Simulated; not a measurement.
# AlBH (doublet): correlated methods under varied settings at distance B1–H3 = 0.978 Å, part 2 of 2

Gaussian basis; the settings change from run to run. The steps go on from the part before.

**5. CCSD(T) on UHF/def2-SVPD**

in.yaml reads:

```yaml
crystal:
  periodic: [false, false, false]
  atoms:
    - {symbol: B, position_ang: [0.000000, -0.078765, 0.385883]}
    - {symbol: Al, position_ang: [0.000000, -0.020134, -1.733492]}
    - {symbol: H, position_ang: [0.000000, 0.098899, 1.347610]}
basis:
  gaussian: {orbitals: def2-SVPD}
magnetization: {spin_polarized: true, initial_magnetization: 1}
correlation: {method: ccsd_t, electrons: valence}
output: {forces: true}
```

Run with:

```sh
> dft run in.yaml --threads 1 --pin off --events-out ev --progress --plain --max-ram 2393MiB
```

Output:

```text
Functional definition: HF
  name "HF"
  cite "Fock, Z. Phys. 61, 126 (1930) doi:10.1007/BF01340294"
  parent pbe
  exchange = exact_x
  correlation = 0
492 factors; integrals over basis functions are off by at most 4.1e-4 eV
mean field evaluation 1: about -7262.7786 eV, gradient 7.2e0 eV
mean field evaluation 2: about -7262.7862 eV, gradient 7.2e0 eV
mean field evaluation 4: about -7263.5061 eV, gradient 6.5e-1 eV
mean field evaluation 8: about -7263.5246 eV, gradient 1.8e-1 eV
mean field evaluation 16: about -7263.6626 eV, gradient 6.4e-1 eV
mean field evaluation 32: about -7263.6741 eV, gradient 3.6e-2 eV
mean field evaluation 64: about -7263.5565 eV, gradient 3.2e-1 eV
mean field evaluation 96: about -7263.6333 eV, gradient 9.6e-2 eV
mean field evaluation 128: about -7263.5263 eV, gradient 6.6e-2 eV
mean field evaluation 160: about -7263.6726 eV, gradient 1.2e-1 eV
mean field evaluation 192: about -7263.6759 eV, gradient 1.1e-2 eV
mean field evaluation 224: about -7263.5453 eV, gradient 3.5e-1 eV
mean field evaluation 256: about -7262.3568 eV, gradient 1.6e-3 eV
mean field evaluation 288: about -7262.7895 eV, gradient 3.0e-1 eV
mean field evaluation 320: about -7263.6760 eV, gradient 7.5e-3 eV
mean field evaluation 352: about -7263.6702 eV, gradient 2.6e-1 eV
mean field evaluation 384: about -7263.6702 eV, gradient 2.4e-1 eV
mean field evaluation 416: about -7263.6758 eV, gradient 1.4e-2 eV
mean field evaluation 448: about -7263.6744 eV, gradient 2.5e-2 eV
mean field evaluation 480: about -7263.6761 eV, gradient 4.3e-2 eV
mean field evaluation 512: about -7263.5627 eV, gradient 2.2e-6 eV
mean field evaluation 544: about -7263.5148 eV, gradient 3.7e-1 eV
mean field evaluation 576: about -7263.5262 eV, gradient 2.7e-4 eV
mean field evaluation 608: about -7261.8651 eV, gradient 4.3e-3 eV
mean field evaluation 640: about -7263.5212 eV, gradient 6.3e-1 eV
mean field evaluation 672: about -7263.5140 eV, gradient 1.0e0 eV
mean field evaluation 704: about -7262.8537 eV, gradient 9.2e-2 eV
mean field evaluation 736: about -7262.9016 eV, gradient 3.0e-1 eV
mean field evaluation 768: about -7262.2605 eV, gradient 5.6e-1 eV
mean field evaluation 800: about -7262.3219 eV, gradient 1.4e-1 eV
mean field evaluation 832: about -7262.3545 eV, gradient 1.8e-4 eV
mean field evaluation 864: about -7263.6417 eV, gradient 1.1e0 eV
mean field evaluation 896: about -7262.3832 eV, gradient 2.6e0 eV
mean field evaluation 928: about -7262.6859 eV, gradient 1.3e-1 eV
mean field evaluation 960: about -7262.0327 eV, gradient 3.6e0 eV
mean field evaluation 992: about -7263.6329 eV, gradient 1.7e-4 eV
mean field evaluation 1024: about -7263.6558 eV, gradient 1.0e0 eV
mean field evaluation 1056: about -7263.6363 eV, gradient 5.8e-2 eV
mean field evaluation 1088: about -7263.6606 eV, gradient 9.7e-2 eV
mean field evaluation 1120: about -7262.6776 eV, gradient 2.5e-1 eV
mean field evaluation 1152: about -7262.6862 eV, gradient 7.4e-2 eV
mean field evaluation 1184: about -7262.0385 eV, gradient 1.8e-2 eV
mean field evaluation 1216: about -7262.0487 eV, gradient 2.5e-4 eV
mean field evaluation 1248: about -7263.6515 eV, gradient 1.0e0 eV
mean field evaluation 1280: about -7263.6761 eV, gradient 1.4e-3 eV
mean field evaluation 1312: about -7263.5512 eV, gradient 1.5e-1 eV
mean field evaluation 1344: about -7262.6632 eV, gradient 1.9e-2 eV
mean field evaluation 1376: about -7262.6913 eV, gradient 5.1e-3 eV
mean field evaluation 1408: about -7261.8593 eV, gradient 1.9e-1 eV
mean field evaluation 1440: about -7261.8673 eV, gradient 5.0e-3 eV
mean field evaluation 1472: about -7262.3558 eV, gradient 9.2e-2 eV
mean field evaluation 1504: about -7260.2030 eV, gradient 3.3e0 eV
mean field evaluation 1536: about -7260.6257 eV, gradient 5.5e-2 eV
mean field evaluation 1568: about -7260.8148 eV, gradient 7.8e0 eV
mean field evaluation 1600: about -7263.5627 eV, gradient 7.9e-4 eV
mean field evaluation 1632: about -7258.9858 eV, gradient 8.5e0 eV
mean field evaluation 1664: about -7260.5449 eV, gradient 1.1e1 eV
mean field evaluation 1696: about -7263.6329 eV, gradient 2.1e-6 eV
mean field -7263.67613547 eV, -266.9351744820 hartree, gradient 4.0e-9 eV, S^2 1.304072; 38 other end points of the search recorded, 0 dependent functions left out
determinant -7263.67613547 eV, -266.9351744820 hartree, with singles and doubles -7267.21937681 eV, -267.0653861994 hartree
determinant -7263.67396086 eV, -266.9350945666 hartree, with singles and doubles -7267.21781629 eV, -267.0653288516 hartree
determinant -7263.63290927 eV, -266.9335859484 hartree, with singles and doubles -7267.21738361 eV, -267.0653129509 hartree
determinant -7263.56272001 eV, -266.9310065409 hartree, with singles and doubles -7267.28346506 eV, -267.0677413993 hartree
determinant -7263.52619534 eV, -266.9296642839 hartree, with singles and doubles -7267.28559241 eV, -267.0678195779 hartree
determinant -7262.78650634 eV, -266.9024812144 hartree, with singles and doubles -7266.34960188 eV, -267.0334225604 hartree
determinant -7262.70795823 eV, -266.8995946247 hartree, with singles and doubles -7266.34438678 eV, -267.0332309090 hartree
determinant -7262.69489776 eV, -266.8991146612 hartree, with singles and doubles -7266.39474760 eV, -267.0350816349 hartree
determinant -7262.69130533 eV, -266.8989826417 hartree, with singles and doubles -7266.39746056 eV, -267.0351813343 hartree
determinant -7262.66269055 eV, -266.8979310682 hartree, with singles and doubles -7266.39002434 eV, -267.0349080586 hartree
determinant -7262.42931334 eV, -266.8893546138 hartree, with singles and doubles -7265.92508529 eV, -267.0178218637 hartree
determinant -7262.35682672 eV, -266.8866907799 hartree, with singles and doubles -7265.83704435 eV, -267.0145864185 hartree
determinant -7262.35445194 eV, -266.8866035081 hartree, with singles and doubles -7266.41661209 eV, -267.0358851404 hartree
determinant -7262.04871180 eV, -266.8753677652 hartree, with singles and doubles -7265.78093831 eV, -267.0125245597 hartree
determinant -7261.86725303 eV, -266.8686992784 hartree, with singles and doubles -7265.91391438 eV, -267.0174113401 hartree
determinant -7261.86102794 eV, -266.8684705107 hartree, with singles and doubles -7265.91059856 eV, -267.0172894861 hartree
determinant -7260.62585336 eV, -266.8230786822 hartree, with singles and doubles -7264.21713545 eV, -266.9550558647 hartree
determinant -7260.45124963 eV, -266.8166621133 hartree, with singles and doubles -7264.26057203 eV, -266.9566521294 hartree
determinant -7263.67613547 eV, -266.9351744820 hartree, with singles and doubles -7267.25060015 eV, -267.0665336361 hartree
determinant -7263.67396086 eV, -266.9350945666 hartree, with singles and doubles -7267.24853119 eV, -267.0664576032 hartree
determinant -7263.63290927 eV, -266.9335859484 hartree, with singles and doubles -7267.24809092 eV, -267.0664414236 hartree
determinant -7263.56272001 eV, -266.9310065409 hartree, with singles and doubles -7267.26733812 eV, -267.0671487453 hartree
determinant -7263.52619534 eV, -266.9296642839 hartree, with singles and doubles -7267.26509535 eV, -267.0670663251 hartree
mean field evaluation 1728: about -7263.5262 eV, gradient 5.9e-6 eV
6 core orbitals not correlated: weight in the atoms' cores, before any rotation towards them, 1.000 or more for the frozen orbitals, at most 0.000 for the correlated occupied ones
reference -7263.52619534 eV, -266.9296642839 hartree; 4, 3 occupied and 42, 43 virtual orbitals, 492 factors
second order -2.81923827 eV of doubles, -0.00000000 eV of singles
cycle   1  -3.73889954 eV  change    4.8e-7 eV  update   4.3e-6
cycle   2  -3.73889839 eV  change    1.1e-6 eV  update   3.6e-6
cycle   3  -3.73889747 eV  change    9.2e-7 eV  update   2.3e-6
cycle   4  -3.73889726 eV  change    2.1e-7 eV  update   1.2e-6
cycle   5  -3.73889717 eV  change    8.8e-8 eV  update   7.3e-7
perturbative correction -0.10751615 eV, -0.0039511458 hartree
the calculation of the forces begins
Total energy: -7267.37260867 eV, -267.0710173665 hartree
Atom 0 at     0.000000    -0.078765     0.385883 Å, force    -0.000002    -1.704498    -9.506700 eV/Å
Atom 1 at     0.000000    -0.020134    -1.733492 Å, force     0.000001    -0.030842    -0.380496 eV/Å
Atom 2 at     0.000000     0.098899     1.347610 Å, force     0.000002     1.735340     9.887197 eV/Å
Dipole moment:    -0.000006    -0.049401     0.251574 e Å
```

Run time: 45 s. Hardware: 1 thread of Arm Neoverse N1, shared host.

From the report: ⟨S²⟩ of the determinant 0.765 (pure doublet: 0.75); correlation -3.8464 eV; T1 0.025; largest double amplitude 0.09.

**6. All runs side by side**

 † marks a result that the program doubts.

| level | correlated | functions | energy (eV) | time |
| --- | --- | --- | --- | --- |
| NEVPT4(SD)(13,7)/6-31G † | all | 24 | -7267.5524 | 1.6 s |
| BCCD on UHF/6-31G (beside a point charge) | valence | 24 | -7267.8926 | 4.1 s |
| CCSD(T) on UHF/6-31G* (beside a point charge, relativity set) | all | 36 | -7280.8643 | 47 s |
| CCSD(T) on UHF/def2-SVPD | valence | 52 | -7267.3726 | 45 s |

**7. Summary of results**

What follows sums up all 2 parts.

| quantity | value |
| --- | --- |
| runs | 4 |
| quickest | NEVPT4(SD)(13,7)/6-31G †, 1.6 s |
| slowest | CCSD(T) on UHF/6-31G* (beside a point charge, relativity set), 47 s |

**Reading.** Total energies in different bases, with other cores or another treatment of relativity can't be set against each other. CCSD(T) on UHF/6-31G* (beside a point charge, relativity set) took 29 times as long as NEVPT4(SD)(13,7)/6-31G †; the jobs differ in more than the method.
